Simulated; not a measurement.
# BSiH₂ (quartet): PBE, BLYP, r2SCAN, B97M-V, PBE0, B3LYP over vertical spin and charge gaps, def2-QZVPP, part 2 of 3

Gaussian basis; def2-QZVPP, all electrons in the functionals. The steps go on from the part before.

## 14. r2SCAN, charge 0, sextet

in.yaml reads:

```yaml
crystal:
  periodic: [false, false, false]
  atoms:
    - {symbol: Si, position_ang: [0.000000, -0.047060, 0.551810]}
    - {symbol: B, position_ang: [0.000000, -0.060513, -1.363344]}
    - {symbol: H, position_ang: [0.000000, 1.171072, 1.447364]}
    - {symbol: H, position_ang: [0.000000, 0.789266, -2.200146]}
basis:
  gaussian: {orbitals: "def2-QZVPP.json"}
magnetization: {spin_polarized: true, initial_magnetization: 5}
hamiltonian: {xc: {name: r2SCAN}}
```

Launch:

```bash
dft run in.yaml --threads 2 --pin off --events-out ev --progress --plain --max-ram 15360MiB --backend cuda --devices 0, --max-vram 18GiB
```

The log of the run (excerpt; [...] marks lines left out):

```text
Functional definition: r2SCAN
  name "r2SCAN"
  cite "Furness, Kaplan, Ning, Perdew & Sun, J. Phys. Chem. Lett. 11, 8208 (2020) doi:10.1021/acs.jpclett.0c02405"
  cite "Furness, Kaplan, Ning, Perdew & Sun, J. Phys. Chem. Lett. 11, 9248 (2020) doi:10.1021/acs.jpclett.0c03077"
  parent r2scan
[...]
678 factors; their error is unknown
[...]
mean field -8575.66633341 eV, -315.1499249575 hartree, gradient 2.1e-5 eV, S^2 8.755193; 0 other end points of the search recorded, 0 dependent functions left out
reference -8575.66635417 eV, -315.1499257202 hartree; 13, 8 occupied and 174, 179 virtual orbitals, 678 factors
Total energy: -8575.66635417 eV, -315.1499257202 hartree
```

It took 1.8 s on 1 × H100 (card shared with other runs) with 2 threads of AMD EPYC 7R13, shared host; peak host memory 0.81 GiB.

From the report: ⟨S²⟩ of the determinant 8.755 (pure sextet: 8.75).

From charge 0, quartet: +124.2 kcal/mol.

## 15. r2SCAN, charge 1, triplet

in.yaml, as its differences from that of step 14:

```diff
@@ -9,3 +9,4 @@
   gaussian: {orbitals: "def2-QZVPP.json"}
-magnetization: {spin_polarized: true, initial_magnetization: 5}
+total_charge: 1
+magnetization: {spin_polarized: true, initial_magnetization: 2}
 hamiltonian: {xc: {name: r2SCAN}}
```

The command is unchanged.

The log of the run (excerpt; [...] marks lines left out):

```text
Functional definition: r2SCAN
  name "r2SCAN"
  cite "Furness, Kaplan, Ning, Perdew & Sun, J. Phys. Chem. Lett. 11, 8208 (2020) doi:10.1021/acs.jpclett.0c02405"
  cite "Furness, Kaplan, Ning, Perdew & Sun, J. Phys. Chem. Lett. 11, 9248 (2020) doi:10.1021/acs.jpclett.0c03077"
  parent r2scan
[...]
678 factors; their error is unknown
[...]
mean field -8572.79125695 eV, -315.0442678463 hartree, gradient 1.3e-5 eV, S^2 2.026266; 5 other end points of the search recorded, 0 dependent functions left out
reference -8572.79127475 eV, -315.0442685003 hartree; 11, 9 occupied and 176, 178 virtual orbitals, 678 factors
Total energy: -8572.79127475 eV, -315.0442685003 hartree
```

It took 6.5 s on 1 × H100 (card shared with other runs) with 2 threads of AMD EPYC 7R13, shared host; peak host memory 0.81 GiB.

From the report: ⟨S²⟩ of the determinant 2.026 (pure triplet: 2.00).

From charge 0, quartet: +190.5 kcal/mol.

## 16. r2SCAN, charge 1, quintet

in.yaml, as its differences from that of step 15:

```diff
@@ -10,3 +10,3 @@
 total_charge: 1
-magnetization: {spin_polarized: true, initial_magnetization: 2}
+magnetization: {spin_polarized: true, initial_magnetization: 4}
 hamiltonian: {xc: {name: r2SCAN}}
```

The command is unchanged.

The log of the run (excerpt; [...] marks lines left out):

```text
Functional definition: r2SCAN
  name "r2SCAN"
  cite "Furness, Kaplan, Ning, Perdew & Sun, J. Phys. Chem. Lett. 11, 8208 (2020) doi:10.1021/acs.jpclett.0c02405"
  cite "Furness, Kaplan, Ning, Perdew & Sun, J. Phys. Chem. Lett. 11, 9248 (2020) doi:10.1021/acs.jpclett.0c03077"
  parent r2scan
[...]
678 factors; their error is unknown
[...]
mean field -8569.44869918 eV, -314.9214311139 hartree, gradient 8.6e-5 eV, S^2 6.005303; 0 other end points of the search recorded, 0 dependent functions left out
reference -8569.44871730 eV, -314.9214317798 hartree; 12, 8 occupied and 175, 179 virtual orbitals, 678 factors
Total energy: -8569.44871730 eV, -314.9214317798 hartree
```

Run time: 2.1 s. Hardware: 1 × H100 (card shared with other runs) with 2 threads of AMD EPYC 7R13, shared host; peak host memory 0.81 GiB.

From the report: ⟨S²⟩ of the determinant 6.005 (pure quintet: 6.00).

From charge 0, quartet: +267.6 kcal/mol.

## 17. B97M-V, charge 0, quartet

in.yaml, as its differences from that of step 16:

```diff
@@ -9,4 +9,3 @@
   gaussian: {orbitals: "def2-QZVPP.json"}
-total_charge: 1
-magnetization: {spin_polarized: true, initial_magnetization: 4}
-hamiltonian: {xc: {name: r2SCAN}}
+magnetization: {spin_polarized: true, initial_magnetization: 3}
+hamiltonian: {xc: {name: B97M-V}}
```

Same command.

The log of the run (excerpt; [...] marks lines left out):

```text
Functional definition: B97M-V
  name "B97M-V"
  cite "Mardirossian & Head-Gordon, J. Chem. Phys. 142, 074111 (2015) doi:10.1063/1.4907719"
  cite "Becke, J. Chem. Phys. 107, 8554 (1997) doi:10.1063/1.475007"
  cite "Vydrov & Van Voorhis, J. Chem. Phys. 133, 244103 (2010) doi:10.1063/1.3521275"
  # Of w^i u^j: cxij and so on, Table III.
[...]
  gx(w, u) = cx00 + cx01*u + cx02*u^2 + (cx10 + cx11*u)*w
[...]
  gos(w, u) = cos00 + cos01*u + cos03*u^3 + cos10*w + cos32*w^3*u^2
[...]
      + integral(e_c_pw_mod_opposite_spin*gos(b97_w_opposite, b97_u_opposite)) + vv10(b, c)
678 factors; their error is unknown
[...]
mean field -8580.43184982 eV, -315.3250544554 hartree, gradient 4.5e-5 eV, S^2 3.755369; 0 other end points of the search recorded, 0 dependent functions left out
reference -8580.43191914 eV, -315.3250570026 hartree; 12, 9 occupied and 175, 178 virtual orbitals, 678 factors
Total energy: -8580.43191914 eV, -315.3250570026 hartree
```

Wall time 3.2 s (1 × H100 (card shared with other runs) with 2 threads of AMD EPYC 7R13, shared host); peak host memory 0.85 GiB.

From the report: ⟨S²⟩ of the determinant 3.755 (pure quartet: 3.75).

## 18. B97M-V, charge 0, doublet

in.yaml, as its differences from that of step 17:

```diff
@@ -9,3 +9,3 @@
   gaussian: {orbitals: "def2-QZVPP.json"}
-magnetization: {spin_polarized: true, initial_magnetization: 3}
+magnetization: {spin_polarized: true, initial_magnetization: 1}
 hamiltonian: {xc: {name: B97M-V}}
```

Launched as before.

The log of the run (excerpt; [...] marks lines left out):

```text
Functional definition: B97M-V
  name "B97M-V"
  cite "Mardirossian & Head-Gordon, J. Chem. Phys. 142, 074111 (2015) doi:10.1063/1.4907719"
  cite "Becke, J. Chem. Phys. 107, 8554 (1997) doi:10.1063/1.475007"
  cite "Vydrov & Van Voorhis, J. Chem. Phys. 133, 244103 (2010) doi:10.1063/1.3521275"
  # Of w^i u^j: cxij and so on, Table III.
[...]
  gx(w, u) = cx00 + cx01*u + cx02*u^2 + (cx10 + cx11*u)*w
[...]
  gos(w, u) = cos00 + cos01*u + cos03*u^3 + cos10*w + cos32*w^3*u^2
[...]
      + integral(e_c_pw_mod_opposite_spin*gos(b97_w_opposite, b97_u_opposite)) + vv10(b, c)
678 factors; their error is unknown
[...]
mean field -8580.32334610 eV, -315.3210670172 hartree, gradient 6.8e-6 eV, S^2 1.486532; 11 other end points of the search recorded, 0 dependent functions left out
reference -8580.32341019 eV, -315.3210693722 hartree; 11, 10 occupied and 176, 177 virtual orbitals, 678 factors
Total energy: -8580.32341019 eV, -315.3210693722 hartree
```

Wall time 23 s (1 × H100 (card shared with other runs) with 2 threads of AMD EPYC 7R13, shared host); peak host memory 0.87 GiB.

From the report: ⟨S²⟩ of the determinant 1.487 (pure doublet: 0.75). The determinant is far from a pure spin state, so its energy mixes those of several spin states (harmless only where they are near-degenerate, as at dissociation).

From charge 0, quartet: +2.5 kcal/mol.

## 19. B97M-V, charge 0, sextet

in.yaml, as its differences from that of step 18:

```diff
@@ -9,3 +9,3 @@
   gaussian: {orbitals: "def2-QZVPP.json"}
-magnetization: {spin_polarized: true, initial_magnetization: 1}
+magnetization: {spin_polarized: true, initial_magnetization: 5}
 hamiltonian: {xc: {name: B97M-V}}
```

Same command.

The log of the run (excerpt; [...] marks lines left out):

```text
Functional definition: B97M-V
  name "B97M-V"
  cite "Mardirossian & Head-Gordon, J. Chem. Phys. 142, 074111 (2015) doi:10.1063/1.4907719"
  cite "Becke, J. Chem. Phys. 107, 8554 (1997) doi:10.1063/1.475007"
  cite "Vydrov & Van Voorhis, J. Chem. Phys. 133, 244103 (2010) doi:10.1063/1.3521275"
  # Of w^i u^j: cxij and so on, Table III.
[...]
  gx(w, u) = cx00 + cx01*u + cx02*u^2 + (cx10 + cx11*u)*w
[...]
  gos(w, u) = cos00 + cos01*u + cos03*u^3 + cos10*w + cos32*w^3*u^2
[...]
      + integral(e_c_pw_mod_opposite_spin*gos(b97_w_opposite, b97_u_opposite)) + vv10(b, c)
678 factors; their error is unknown
[...]
mean field -8574.76945707 eV, -315.1169653600 hartree, gradient 1.7e-5 eV, S^2 8.754593; 0 other end points of the search recorded, 0 dependent functions left out
reference -8574.76952710 eV, -315.1169679333 hartree; 13, 8 occupied and 174, 179 virtual orbitals, 678 factors
Total energy: -8574.76952710 eV, -315.1169679333 hartree
```

Run time: 2.6 s. Hardware: 1 × H100 (card shared with other runs) with 2 threads of AMD EPYC 7R13, shared host; peak host memory 0.86 GiB.

From the report: ⟨S²⟩ of the determinant 8.755 (pure sextet: 8.75).

From charge 0, quartet: +130.6 kcal/mol.

## 20. B97M-V, charge 1, triplet

in.yaml, as its differences from that of step 19:

```diff
@@ -9,3 +9,4 @@
   gaussian: {orbitals: "def2-QZVPP.json"}
-magnetization: {spin_polarized: true, initial_magnetization: 5}
+total_charge: 1
+magnetization: {spin_polarized: true, initial_magnetization: 2}
 hamiltonian: {xc: {name: B97M-V}}
```

Same command.

The log of the run (excerpt; [...] marks lines left out):

```text
Functional definition: B97M-V
  name "B97M-V"
  cite "Mardirossian & Head-Gordon, J. Chem. Phys. 142, 074111 (2015) doi:10.1063/1.4907719"
  cite "Becke, J. Chem. Phys. 107, 8554 (1997) doi:10.1063/1.475007"
  cite "Vydrov & Van Voorhis, J. Chem. Phys. 133, 244103 (2010) doi:10.1063/1.3521275"
  # Of w^i u^j: cxij and so on, Table III.
[...]
  gx(w, u) = cx00 + cx01*u + cx02*u^2 + (cx10 + cx11*u)*w
[...]
  gos(w, u) = cos00 + cos01*u + cos03*u^3 + cos10*w + cos32*w^3*u^2
[...]
      + integral(e_c_pw_mod_opposite_spin*gos(b97_w_opposite, b97_u_opposite)) + vv10(b, c)
678 factors; their error is unknown
[...]
mean field -8572.28874397 eV, -315.0258008350 hartree, gradient 1.5e-5 eV, S^2 2.012976; 5 other end points of the search recorded, 0 dependent functions left out
reference -8572.28881354 eV, -315.0258033914 hartree; 11, 9 occupied and 176, 178 virtual orbitals, 678 factors
Total energy: -8572.28881354 eV, -315.0258033914 hartree
```

It took 6.5 s on 1 × H100 (card shared with other runs) with 2 threads of AMD EPYC 7R13, shared host; peak host memory 0.87 GiB.

From the report: ⟨S²⟩ of the determinant 2.013 (pure triplet: 2.00).

From charge 0, quartet: +187.8 kcal/mol.

## 21. B97M-V, charge 1, quintet

in.yaml, as its differences from that of step 20:

```diff
@@ -10,3 +10,3 @@
 total_charge: 1
-magnetization: {spin_polarized: true, initial_magnetization: 2}
+magnetization: {spin_polarized: true, initial_magnetization: 4}
 hamiltonian: {xc: {name: B97M-V}}
```

Launched as before.

The log of the run (excerpt; [...] marks lines left out):

```text
Functional definition: B97M-V
  name "B97M-V"
  cite "Mardirossian & Head-Gordon, J. Chem. Phys. 142, 074111 (2015) doi:10.1063/1.4907719"
  cite "Becke, J. Chem. Phys. 107, 8554 (1997) doi:10.1063/1.475007"
  cite "Vydrov & Van Voorhis, J. Chem. Phys. 133, 244103 (2010) doi:10.1063/1.3521275"
  # Of w^i u^j: cxij and so on, Table III.
[...]
  gx(w, u) = cx00 + cx01*u + cx02*u^2 + (cx10 + cx11*u)*w
[...]
  gos(w, u) = cos00 + cos01*u + cos03*u^3 + cos10*w + cos32*w^3*u^2
[...]
      + integral(e_c_pw_mod_opposite_spin*gos(b97_w_opposite, b97_u_opposite)) + vv10(b, c)
678 factors; their error is unknown
[...]
mean field -8568.68169245 eV, -314.8932441364 hartree, gradient 2.9e-5 eV, S^2 6.003392; 0 other end points of the search recorded, 0 dependent functions left out
reference -8568.68176444 eV, -314.8932467822 hartree; 12, 8 occupied and 175, 179 virtual orbitals, 678 factors
Total energy: -8568.68176444 eV, -314.8932467822 hartree
```

It took 4 s on 1 × H100 (card shared with other runs) with 2 threads of AMD EPYC 7R13, shared host; peak host memory 0.85 GiB.

From the report: ⟨S²⟩ of the determinant 6.003 (pure quintet: 6.00).

From charge 0, quartet: +271.0 kcal/mol.

## 22. PBE0, charge 0, quartet

in.yaml, as its differences from that of step 21:

```diff
@@ -9,4 +9,4 @@
   gaussian: {orbitals: "def2-QZVPP.json"}
-total_charge: 1
-magnetization: {spin_polarized: true, initial_magnetization: 4}
-hamiltonian: {xc: {name: B97M-V}}
+magnetization: {spin_polarized: true, initial_magnetization: 3}
+hamiltonian: {xc: {name: PBE0}}
+output: {orbitals: {seedname: orbitals}}
```

The command is unchanged.

The log of the run (excerpt; [...] marks lines left out):

```text
Functional definition: PBE0
  name "PBE0"
  cite "Adamo & Barone, J. Chem. Phys. 110, 6158 (1999) doi:10.1063/1.478522"
  cite "Perdew, Burke & Ernzerhof, Phys. Rev. Lett. 77, 3865 (1996) doi:10.1103/PhysRevLett.77.3865"
  parent pbe
[...]
698 factors; their error is unknown
[...]
mean field -8577.79491097 eV, -315.2281487399 hartree, gradient 1.8e-5 eV, S^2 3.755429; 0 other end points of the search recorded, 0 dependent functions left out
reference -8577.79494785 eV, -315.2281500953 hartree; 12, 9 occupied and 175, 178 virtual orbitals, 698 factors
Total energy: -8577.79494785 eV, -315.2281500953 hartree
```

It took 3.2 s on 1 × H100 (card shared with other runs) with 2 threads of AMD EPYC 7R13, shared host; peak host memory 0.8 GiB.

From the report: ⟨S²⟩ of the determinant 3.755 (pure quartet: 3.75).

## 23. PBE0, charge 0, doublet

in.yaml, as its differences from that of step 22:

```diff
@@ -9,3 +9,3 @@
   gaussian: {orbitals: "def2-QZVPP.json"}
-magnetization: {spin_polarized: true, initial_magnetization: 3}
+magnetization: {spin_polarized: true, initial_magnetization: 1}
 hamiltonian: {xc: {name: PBE0}}
```

The command is unchanged.

The log of the run (excerpt; [...] marks lines left out):

```text
Functional definition: PBE0
  name "PBE0"
  cite "Adamo & Barone, J. Chem. Phys. 110, 6158 (1999) doi:10.1063/1.478522"
  cite "Perdew, Burke & Ernzerhof, Phys. Rev. Lett. 77, 3865 (1996) doi:10.1103/PhysRevLett.77.3865"
  parent pbe
[...]
698 factors; their error is unknown
[...]
mean field -8577.68742835 eV, -315.2241988264 hartree, gradient 9.3e-6 eV, S^2 1.601881; 11 other end points of the search recorded, 0 dependent functions left out
reference -8577.68746241 eV, -315.2242000782 hartree; 11, 10 occupied and 176, 177 virtual orbitals, 698 factors
Total energy: -8577.68746241 eV, -315.2242000782 hartree
```

Wall time 11 s (1 × H100 (card shared with other runs) with 2 threads of AMD EPYC 7R13, shared host); peak host memory 0.82 GiB.

From the report: ⟨S²⟩ of the determinant 1.602 (pure doublet: 0.75). The determinant is far from a pure spin state, so its energy mixes those of several spin states (harmless only where they are near-degenerate, as at dissociation).

From charge 0, quartet: +2.5 kcal/mol.

## 24. PBE0, charge 0, sextet

in.yaml, as its differences from that of step 23:

```diff
@@ -9,3 +9,3 @@
   gaussian: {orbitals: "def2-QZVPP.json"}
-magnetization: {spin_polarized: true, initial_magnetization: 1}
+magnetization: {spin_polarized: true, initial_magnetization: 5}
 hamiltonian: {xc: {name: PBE0}}
```

Same command.

The log of the run (excerpt; [...] marks lines left out):

```text
Functional definition: PBE0
  name "PBE0"
  cite "Adamo & Barone, J. Chem. Phys. 110, 6158 (1999) doi:10.1063/1.478522"
  cite "Perdew, Burke & Ernzerhof, Phys. Rev. Lett. 77, 3865 (1996) doi:10.1103/PhysRevLett.77.3865"
  parent pbe
[...]
698 factors; their error is unknown
[...]
mean field -8572.26436325 eV, -315.0249048600 hartree, gradient 5.0e-5 eV, S^2 8.753656; 0 other end points of the search recorded, 0 dependent functions left out
reference -8572.26440088 eV, -315.0249062430 hartree; 13, 8 occupied and 174, 179 virtual orbitals, 698 factors
Total energy: -8572.26440088 eV, -315.0249062430 hartree
```

Wall time 3.4 s (1 × H100 (card shared with other runs) with 2 threads of AMD EPYC 7R13, shared host); peak host memory 0.81 GiB.

From the report: ⟨S²⟩ of the determinant 8.754 (pure sextet: 8.75).

From charge 0, quartet: +127.5 kcal/mol.

## 25. PBE0, charge 1, triplet

in.yaml, as its differences from that of step 24:

```diff
@@ -9,3 +9,4 @@
   gaussian: {orbitals: "def2-QZVPP.json"}
-magnetization: {spin_polarized: true, initial_magnetization: 5}
+total_charge: 1
+magnetization: {spin_polarized: true, initial_magnetization: 2}
 hamiltonian: {xc: {name: PBE0}}
```

Launched as before.

The log of the run (excerpt; [...] marks lines left out):

```text
Functional definition: PBE0
  name "PBE0"
  cite "Adamo & Barone, J. Chem. Phys. 110, 6158 (1999) doi:10.1063/1.478522"
  cite "Perdew, Burke & Ernzerhof, Phys. Rev. Lett. 77, 3865 (1996) doi:10.1103/PhysRevLett.77.3865"
  parent pbe
[...]
698 factors; their error is unknown
[...]
mean field -8569.59611050 eV, -314.9268483801 hartree, gradient 1.5e-5 eV, S^2 2.015235; 3 other end points of the search recorded, 0 dependent functions left out
reference -8569.59614650 eV, -314.9268497030 hartree; 11, 9 occupied and 176, 178 virtual orbitals, 698 factors
Total energy: -8569.59614650 eV, -314.9268497030 hartree
```

Wall time 3.5 s (1 × H100 (card shared with other runs) with 2 threads of AMD EPYC 7R13, shared host); peak host memory 0.8 GiB.

From the report: ⟨S²⟩ of the determinant 2.015 (pure triplet: 2.00).

From charge 0, quartet: +189.1 kcal/mol.

(Continued in part 3 of 3.)
